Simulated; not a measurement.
Chalcopyrite CdSnP₂ was calculated with revPBE (plane waves, PAW).

Numerical settings: plane-wave cutoff 520 eV, 8×8×8 k mesh, Fermi–Dirac smearing 0.01 eV, scalar-relativistic PAW data made under PBE.

Computed at the level's own relaxed cell.

### Question
Estimate the band gap, lattice parameter a, c axis length and volume per atom that the calculation returns.

### Answer

- band gap: 0.24 eV
- lattice parameter a: 6.027 Å
- c axis length: 11.799 Å
- volume per atom: 26.79 Å³/atom

Measured, for comparison: band gap 1.17 eV (temperature not stated, no zero-point or thermal correction, direct or pseudo-direct at Γ; as tabulated in Ghosh et al. (2024), arXiv:2401.16805).

Note: the relaxation could not lower the start's symmetry, so the cell can be a saddle point above a distorted one; the bulk modulus comes from volumes at which shape and atoms were relaxed.

Spin–orbit coupling is not included.

The computed numbers hold no vibrational or temperature effects.
